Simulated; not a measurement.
In the unnamed program at the r²SCAN level (PAW), Re in the hcp (Mg type) structure (P6_3/mmc) relaxes to a = 2.758 Å, c = 4.462 Å. Re has 12 nearest neighbours from 2.74 Å (anticuboctahedral).

Electronic character: metallic (no gap). Gap from r²SCAN with spin–orbit coupling: none (metallic).

The bulk modulus is 388 GPa. The relaxed-ion elastic constants in GPa are C11 = 636, C12 = 294, C13 = 235, C33 = 695, C44 = 164. The elastic constants imply a Debye temperature near 395 K. The highest mode at Γ lies at 14.5 meV.

Measured, for comparison: V (Å³/atom) 14.62 [static lattice; 0 K; as given in K. Lejaeghere, V. Van Speybroeck, G. Van Oost et al., Critical reviews in solid state and materials sciences (2013), arXiv:1204.2733] against 14.70; B₀ (GPa) 369 [static lattice; 0 K; as given in Vázquez-Parga, Fernández-Martínez, Viñes, J. Chem. Theory Comput. (2023), doi:10.1021/acs.jctc.3c00612] against 388; C11 (GPa) 616 [temperature not stated; as given in Michael J. Mehl, Dimitrios A. Papaconstantopoulos, Physical review. B, Condensed matter (1996), arXiv:mtrl-th/9602003] against 636. The calculation is for a static lattice.

The r²SCAN relaxation kept the symmetry of its start; of distortions, only those at the zone centre were tested. No spin polarisation was allowed. As this level gives no gap, shear constants depend on the k-mesh and smearing (Fermi–Dirac, 0.1 eV here). Axis ratios of metals converge slowly with the k-mesh, so a and c are less sure than the volume. Spin–orbit coupling is left out wherever it is not named.

Potentials: the later of the program's two PAW sets.
